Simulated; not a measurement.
# CH2Li (doublet): PBE, BLYP, r2SCAN, B97M-V, PBE0, B3LYP, wB97M-V, B2PLYP over vertical spin and charge gaps, def2-QZVPP, part 2 of 3

Gaussian basis; def2-QZVPP, all electrons in the functionals, frozen cores in the correlation of double hybrids and RPA. The steps go on from the part before.

## (14) B97M-V, charge 0, doublet

The input, in.yaml:

```yaml
crystal:
  periodic: [false, false, false]
  atoms:
    - {symbol: C, position_ang: [0.000000, 0.000000, 0.568010]}
    - {symbol: Li, position_ang: [0.000000, 0.000000, -1.341005]}
    - {symbol: H, position_ang: [0.000000, 0.876160, 1.233065]}
    - {symbol: H, position_ang: [0.000000, -0.876160, 1.233065]}
basis:
  gaussian: {orbitals: "def2-QZVPP.json"}
magnetization: {spin_polarized: true, initial_magnetization: 1}
hamiltonian: {xc: {name: B97M-V}}
```

Launch:

```sh
$ dft run in.yaml --threads 1 --pin off --events-out ev --progress --plain --max-ram 2393MiB
```

Standard output, shortened:

```text
Functional definition: B97M-V
  name "B97M-V"
  cite "Mardirossian & Head-Gordon, J. Chem. Phys. 142, 074111 (2015) doi:10.1063/1.4907719"
  cite "Becke, J. Chem. Phys. 107, 8554 (1997) doi:10.1063/1.475007"
  cite "Vydrov & Van Voorhis, J. Chem. Phys. 133, 244103 (2010) doi:10.1063/1.3521275"
  # Of w^i u^j: cxij and so on, Table III.
[...]
  gx(w, u) = cx00 + cx01*u + cx02*u^2 + (cx10 + cx11*u)*w
[...]
  gos(w, u) = cos00 + cos01*u + cos03*u^3 + cos10*w + cos32*w^3*u^2
[...]
      + integral(e_c_pw_mod_opposite_spin*gos(b97_w_opposite, b97_u_opposite)) + vv10(b, c)
466 factors; their error is unknown
[...]
mean field -1272.91882473 eV, -46.7789039936 hartree, gradient 2.4e-5 eV, S^2 0.754978; 0 other end points of the search recorded, 0 dependent functions left out
reference -1272.91893521 eV, -46.7789080536 hartree; 6, 5 occupied and 146, 147 virtual orbitals, 466 factors
Total energy: -1272.91893521 eV, -46.7789080536 hartree
```

It took 10 s on 1 thread of Arm Neoverse V1, shared host; peak memory 0.28 GiB.

From the report: ⟨S²⟩ of the determinant 0.755 (pure doublet: 0.75).

## (15) B97M-V, charge 0, quartet

in.yaml, as its differences from that of step 14:

```diff
@@ -9,3 +9,3 @@
   gaussian: {orbitals: "def2-QZVPP.json"}
-magnetization: {spin_polarized: true, initial_magnetization: 1}
+magnetization: {spin_polarized: true, initial_magnetization: 3}
 hamiltonian: {xc: {name: B97M-V}}
```

The command is unchanged.

Standard output, shortened:

```text
Functional definition: B97M-V
  name "B97M-V"
  cite "Mardirossian & Head-Gordon, J. Chem. Phys. 142, 074111 (2015) doi:10.1063/1.4907719"
  cite "Becke, J. Chem. Phys. 107, 8554 (1997) doi:10.1063/1.475007"
  cite "Vydrov & Van Voorhis, J. Chem. Phys. 133, 244103 (2010) doi:10.1063/1.3521275"
  # Of w^i u^j: cxij and so on, Table III.
[...]
  gx(w, u) = cx00 + cx01*u + cx02*u^2 + (cx10 + cx11*u)*w
[...]
  gos(w, u) = cos00 + cos01*u + cos03*u^3 + cos10*w + cos32*w^3*u^2
[...]
      + integral(e_c_pw_mod_opposite_spin*gos(b97_w_opposite, b97_u_opposite)) + vv10(b, c)
466 factors; their error is unknown
[...]
mean field -1269.23703983 eV, -46.6436008939 hartree, gradient 3.8e-5 eV, S^2 3.756590; 0 other end points of the search recorded, 0 dependent functions left out
reference -1269.23711145 eV, -46.6436035259 hartree; 7, 4 occupied and 145, 148 virtual orbitals, 466 factors
Total energy: -1269.23711145 eV, -46.6436035259 hartree
```

Run time: 12 s. Hardware: 1 thread of Arm Neoverse V1, shared host; peak memory 0.31 GiB.

From the report: ⟨S²⟩ of the determinant 3.757 (pure quartet: 3.75).

From charge 0, doublet: +84.9 kcal/mol.

## (16) B97M-V, charge 1, singlet

in.yaml, as its differences from that of step 15:

```diff
@@ -9,3 +9,4 @@
   gaussian: {orbitals: "def2-QZVPP.json"}
-magnetization: {spin_polarized: true, initial_magnetization: 3}
+total_charge: 1
+magnetization: {spin_polarized: true, initial_magnetization: 0}
 hamiltonian: {xc: {name: B97M-V}}
```

Launched as before.

Standard output, shortened:

```text
Functional definition: B97M-V
  name "B97M-V"
  cite "Mardirossian & Head-Gordon, J. Chem. Phys. 142, 074111 (2015) doi:10.1063/1.4907719"
  cite "Becke, J. Chem. Phys. 107, 8554 (1997) doi:10.1063/1.475007"
  cite "Vydrov & Van Voorhis, J. Chem. Phys. 133, 244103 (2010) doi:10.1063/1.3521275"
  # Of w^i u^j: cxij and so on, Table III.
[...]
  gx(w, u) = cx00 + cx01*u + cx02*u^2 + (cx10 + cx11*u)*w
[...]
  gos(w, u) = cos00 + cos01*u + cos03*u^3 + cos10*w + cos32*w^3*u^2
[...]
      + integral(e_c_pw_mod_opposite_spin*gos(b97_w_opposite, b97_u_opposite)) + vv10(b, c)
466 factors; their error is unknown
[...]
mean field -1265.75041089 eV, -46.5154696438 hartree, gradient 6.5e-6 eV, S^2 0.000000; 1 other end points of the search recorded, 0 dependent functions left out
reference -1265.75045806 eV, -46.5154713771 hartree; 5, 5 occupied and 147, 147 virtual orbitals, 466 factors
Total energy: -1265.75045806 eV, -46.5154713771 hartree
```

Run time: 24 s. Hardware: 1 thread of Arm Neoverse V1, shared host; peak memory 0.32 GiB.

From the report: ⟨S²⟩ of the determinant 0.000 (pure singlet: 0.00).

From charge 0, doublet: +165.3 kcal/mol.

## (17) B97M-V, charge 1, triplet

in.yaml, as its differences from that of step 16:

```diff
@@ -10,3 +10,3 @@
 total_charge: 1
-magnetization: {spin_polarized: true, initial_magnetization: 0}
+magnetization: {spin_polarized: true, initial_magnetization: 2}
 hamiltonian: {xc: {name: B97M-V}}
```

Launched as before.

Standard output, shortened:

```text
Functional definition: B97M-V
  name "B97M-V"
  cite "Mardirossian & Head-Gordon, J. Chem. Phys. 142, 074111 (2015) doi:10.1063/1.4907719"
  cite "Becke, J. Chem. Phys. 107, 8554 (1997) doi:10.1063/1.475007"
  cite "Vydrov & Van Voorhis, J. Chem. Phys. 133, 244103 (2010) doi:10.1063/1.3521275"
  # Of w^i u^j: cxij and so on, Table III.
[...]
  gx(w, u) = cx00 + cx01*u + cx02*u^2 + (cx10 + cx11*u)*w
[...]
  gos(w, u) = cos00 + cos01*u + cos03*u^3 + cos10*w + cos32*w^3*u^2
[...]
      + integral(e_c_pw_mod_opposite_spin*gos(b97_w_opposite, b97_u_opposite)) + vv10(b, c)
466 factors; their error is unknown
[...]
mean field -1264.59362618 eV, -46.4729585897 hartree, gradient 7.1e-5 eV, S^2 2.006989; 0 other end points of the search recorded, 0 dependent functions left out
reference -1264.59367997 eV, -46.4729605667 hartree; 6, 4 occupied and 146, 148 virtual orbitals, 466 factors
Total energy: -1264.59367997 eV, -46.4729605667 hartree
```

Run time: 9.5 s. Hardware: 1 thread of Arm Neoverse V1, shared host; peak memory 0.28 GiB.

From the report: ⟨S²⟩ of the determinant 2.007 (pure triplet: 2.00).

From charge 0, doublet: +192.0 kcal/mol.

## (18) PBE0, charge 0, doublet

in.yaml, as its differences from that of step 17:

```diff
@@ -9,4 +9,4 @@
   gaussian: {orbitals: "def2-QZVPP.json"}
-total_charge: 1
-magnetization: {spin_polarized: true, initial_magnetization: 2}
-hamiltonian: {xc: {name: B97M-V}}
+magnetization: {spin_polarized: true, initial_magnetization: 1}
+hamiltonian: {xc: {name: PBE0}}
+output: {orbitals: {seedname: orbitals}}
```

Same command.

Standard output, shortened:

```text
Functional definition: PBE0
  name "PBE0"
  cite "Adamo & Barone, J. Chem. Phys. 110, 6158 (1999) doi:10.1063/1.478522"
  cite "Perdew, Burke & Ernzerhof, Phys. Rev. Lett. 77, 3865 (1996) doi:10.1103/PhysRevLett.77.3865"
  parent pbe
[...]
466 factors; their error is unknown
[...]
mean field -1270.22929098 eV, -46.6800654513 hartree, gradient 6.3e-5 eV, S^2 0.754117; 0 other end points of the search recorded, 0 dependent functions left out
reference -1270.22934754 eV, -46.6800675299 hartree; 6, 5 occupied and 146, 147 virtual orbitals, 466 factors
Total energy: -1270.22934754 eV, -46.6800675299 hartree
```

Wall time 3.2 s (1 thread of Arm Neoverse V1, shared host).

From the report: ⟨S²⟩ of the determinant 0.754 (pure doublet: 0.75).

## (19) PBE0, charge 0, quartet

in.yaml, as its differences from that of step 18:

```diff
@@ -9,3 +9,3 @@
   gaussian: {orbitals: "def2-QZVPP.json"}
-magnetization: {spin_polarized: true, initial_magnetization: 1}
+magnetization: {spin_polarized: true, initial_magnetization: 3}
 hamiltonian: {xc: {name: PBE0}}
```

The command is unchanged.

Standard output, shortened:

```text
Functional definition: PBE0
  name "PBE0"
  cite "Adamo & Barone, J. Chem. Phys. 110, 6158 (1999) doi:10.1063/1.478522"
  cite "Perdew, Burke & Ernzerhof, Phys. Rev. Lett. 77, 3865 (1996) doi:10.1103/PhysRevLett.77.3865"
  parent pbe
[...]
466 factors; their error is unknown
[...]
mean field -1266.73231419 eV, -46.5515539246 hartree, gradient 2.5e-5 eV, S^2 3.754812; 0 other end points of the search recorded, 0 dependent functions left out
reference -1266.73235901 eV, -46.5515555715 hartree; 7, 4 occupied and 145, 148 virtual orbitals, 466 factors
Total energy: -1266.73235901 eV, -46.5515555715 hartree
```

It took 3.4 s on 1 thread of Arm Neoverse V1, shared host.

From the report: ⟨S²⟩ of the determinant 3.755 (pure quartet: 3.75).

From charge 0, doublet: +80.6 kcal/mol.

## (20) PBE0, charge 1, singlet

in.yaml, as its differences from that of step 19:

```diff
@@ -9,3 +9,4 @@
   gaussian: {orbitals: "def2-QZVPP.json"}
-magnetization: {spin_polarized: true, initial_magnetization: 3}
+total_charge: 1
+magnetization: {spin_polarized: true, initial_magnetization: 0}
 hamiltonian: {xc: {name: PBE0}}
```

The command is unchanged.

Standard output, shortened:

```text
Functional definition: PBE0
  name "PBE0"
  cite "Adamo & Barone, J. Chem. Phys. 110, 6158 (1999) doi:10.1063/1.478522"
  cite "Perdew, Burke & Ernzerhof, Phys. Rev. Lett. 77, 3865 (1996) doi:10.1103/PhysRevLett.77.3865"
  parent pbe
[...]
466 factors; their error is unknown
[...]
mean field -1262.93856324 eV, -46.4121361486 hartree, gradient 5.8e-6 eV, S^2 0.205749; 4 other end points of the search recorded, 0 dependent functions left out
reference -1262.93858798 eV, -46.4121370578 hartree; 5, 5 occupied and 147, 147 virtual orbitals, 466 factors
Total energy: -1262.93858798 eV, -46.4121370578 hartree
```

Wall time 10 s (1 thread of Arm Neoverse V1, shared host); peak memory 0.25 GiB.

From the report: ⟨S²⟩ of the determinant 0.206 (pure singlet: 0.00).

From charge 0, doublet: +168.1 kcal/mol.

## (21) PBE0, charge 1, triplet

in.yaml, as its differences from that of step 20:

```diff
@@ -10,3 +10,3 @@
 total_charge: 1
-magnetization: {spin_polarized: true, initial_magnetization: 0}
+magnetization: {spin_polarized: true, initial_magnetization: 2}
 hamiltonian: {xc: {name: PBE0}}
```

The command is unchanged.

Standard output, shortened:

```text
Functional definition: PBE0
  name "PBE0"
  cite "Adamo & Barone, J. Chem. Phys. 110, 6158 (1999) doi:10.1063/1.478522"
  cite "Perdew, Burke & Ernzerhof, Phys. Rev. Lett. 77, 3865 (1996) doi:10.1103/PhysRevLett.77.3865"
  parent pbe
[...]
466 factors; their error is unknown
[...]
mean field -1262.04190759 eV, -46.3791846613 hartree, gradient 2.6e-5 eV, S^2 2.004851; 0 other end points of the search recorded, 0 dependent functions left out
reference -1262.04193621 eV, -46.3791857130 hartree; 6, 4 occupied and 146, 148 virtual orbitals, 466 factors
Total energy: -1262.04193621 eV, -46.3791857130 hartree
```

Wall time 3.4 s (1 thread of Arm Neoverse V1, shared host).

From the report: ⟨S²⟩ of the determinant 2.005 (pure triplet: 2.00).

From charge 0, doublet: +188.8 kcal/mol.

## (22) B3LYP, charge 0, doublet

in.yaml, as its differences from that of step 21:

```diff
@@ -9,5 +9,3 @@
   gaussian: {orbitals: "def2-QZVPP.json"}
-total_charge: 1
-magnetization: {spin_polarized: true, initial_magnetization: 2}
-hamiltonian: {xc: {name: PBE0}}
-output: {orbitals: {seedname: orbitals}}
+magnetization: {spin_polarized: true, initial_magnetization: 1}
+hamiltonian: {xc: {name: B3LYP}}
```

The command is unchanged.

Standard output, shortened:

```text
Functional definition: B3LYP
  name "B3LYP"
  cite "Stephens, Devlin, Chabalowski & Frisch, J. Phys. Chem. 98, 11623 (1994) doi:10.1021/j100096a001"
  cite "Becke, Phys. Rev. A 38, 3098 (1988) doi:10.1103/PhysRevA.38.3098"
  cite "Lee, Yang & Parr, Phys. Rev. B 37, 785 (1988) doi:10.1103/PhysRevB.37.785"
  cite "Vosko, Wilk & Nusair, Can. J. Phys. 58, 1200 (1980) doi:10.1139/p80-159"
[...]
466 factors; their error is unknown
[...]
mean field -1272.56006395 eV, -46.7657197778 hartree, gradient 4.0e-5 eV, S^2 0.753434; 0 other end points of the search recorded, 0 dependent functions left out
reference -1272.56033572 eV, -46.7657297654 hartree; 6, 5 occupied and 146, 147 virtual orbitals, 466 factors
Total energy: -1272.56033572 eV, -46.7657297654 hartree
```

It took 3.3 s on 1 thread of Arm Neoverse V1, shared host.

From the report: ⟨S²⟩ of the determinant 0.753 (pure doublet: 0.75).

## (23) B3LYP, charge 0, quartet

in.yaml, as its differences from that of step 22:

```diff
@@ -9,3 +9,3 @@
   gaussian: {orbitals: "def2-QZVPP.json"}
-magnetization: {spin_polarized: true, initial_magnetization: 1}
+magnetization: {spin_polarized: true, initial_magnetization: 3}
 hamiltonian: {xc: {name: B3LYP}}
```

Same command.

Standard output, shortened:

```text
Functional definition: B3LYP
  name "B3LYP"
  cite "Stephens, Devlin, Chabalowski & Frisch, J. Phys. Chem. 98, 11623 (1994) doi:10.1021/j100096a001"
  cite "Becke, Phys. Rev. A 38, 3098 (1988) doi:10.1103/PhysRevA.38.3098"
  cite "Lee, Yang & Parr, Phys. Rev. B 37, 785 (1988) doi:10.1103/PhysRevB.37.785"
  cite "Vosko, Wilk & Nusair, Can. J. Phys. 58, 1200 (1980) doi:10.1139/p80-159"
[...]
466 factors; their error is unknown
[...]
mean field -1268.87973316 eV, -46.6304701160 hartree, gradient 2.0e-5 eV, S^2 3.753661; 0 other end points of the search recorded, 0 dependent functions left out
reference -1268.87996232 eV, -46.6304785375 hartree; 7, 4 occupied and 145, 148 virtual orbitals, 466 factors
Total energy: -1268.87996232 eV, -46.6304785375 hartree
```

Wall time 3 s (1 thread of Arm Neoverse V1, shared host).

From the report: ⟨S²⟩ of the determinant 3.754 (pure quartet: 3.75).

From charge 0, doublet: +84.9 kcal/mol.

## (24) B3LYP, charge 1, singlet

in.yaml, as its differences from that of step 23:

```diff
@@ -9,3 +9,4 @@
   gaussian: {orbitals: "def2-QZVPP.json"}
-magnetization: {spin_polarized: true, initial_magnetization: 3}
+total_charge: 1
+magnetization: {spin_polarized: true, initial_magnetization: 0}
 hamiltonian: {xc: {name: B3LYP}}
```

The command is unchanged.

Standard output, shortened:

```text
Functional definition: B3LYP
  name "B3LYP"
  cite "Stephens, Devlin, Chabalowski & Frisch, J. Phys. Chem. 98, 11623 (1994) doi:10.1021/j100096a001"
  cite "Becke, Phys. Rev. A 38, 3098 (1988) doi:10.1103/PhysRevA.38.3098"
  cite "Lee, Yang & Parr, Phys. Rev. B 37, 785 (1988) doi:10.1103/PhysRevB.37.785"
  cite "Vosko, Wilk & Nusair, Can. J. Phys. 58, 1200 (1980) doi:10.1139/p80-159"
[...]
466 factors; their error is unknown
[...]
mean field -1265.28872362 eV, -46.4985029495 hartree, gradient 1.5e-6 eV, S^2 0.041048; 4 other end points of the search recorded, 0 dependent functions left out
reference -1265.28890862 eV, -46.4985097482 hartree; 5, 5 occupied and 147, 147 virtual orbitals, 466 factors
Total energy: -1265.28890862 eV, -46.4985097482 hartree
```

It took 13 s on 1 thread of Arm Neoverse V1, shared host; peak memory 0.26 GiB.

From the report: ⟨S²⟩ of the determinant 0.041 (pure singlet: 0.00).

From charge 0, doublet: +167.7 kcal/mol.

## (25) B3LYP, charge 1, triplet

in.yaml, as its differences from that of step 24:

```diff
@@ -10,3 +10,3 @@
 total_charge: 1
-magnetization: {spin_polarized: true, initial_magnetization: 0}
+magnetization: {spin_polarized: true, initial_magnetization: 2}
 hamiltonian: {xc: {name: B3LYP}}
```

The command is unchanged.

Standard output, shortened:

```text
Functional definition: B3LYP
  name "B3LYP"
  cite "Stephens, Devlin, Chabalowski & Frisch, J. Phys. Chem. 98, 11623 (1994) doi:10.1021/j100096a001"
  cite "Becke, Phys. Rev. A 38, 3098 (1988) doi:10.1103/PhysRevA.38.3098"
  cite "Lee, Yang & Parr, Phys. Rev. B 37, 785 (1988) doi:10.1103/PhysRevB.37.785"
  cite "Vosko, Wilk & Nusair, Can. J. Phys. 58, 1200 (1980) doi:10.1139/p80-159"
[...]
466 factors; their error is unknown
[...]
mean field -1264.16789530 eV, -46.4573132685 hartree, gradient 1.8e-5 eV, S^2 2.003700; 0 other end points of the search recorded, 0 dependent functions left out
reference -1264.16808576 eV, -46.4573202680 hartree; 6, 4 occupied and 146, 148 virtual orbitals, 466 factors
Total energy: -1264.16808576 eV, -46.4573202680 hartree
```

It took 3.4 s on 1 thread of Arm Neoverse V1, shared host.

From the report: ⟨S²⟩ of the determinant 2.004 (pure triplet: 2.00).

From charge 0, doublet: +193.5 kcal/mol.

(Part 2 of 3 ends here.)
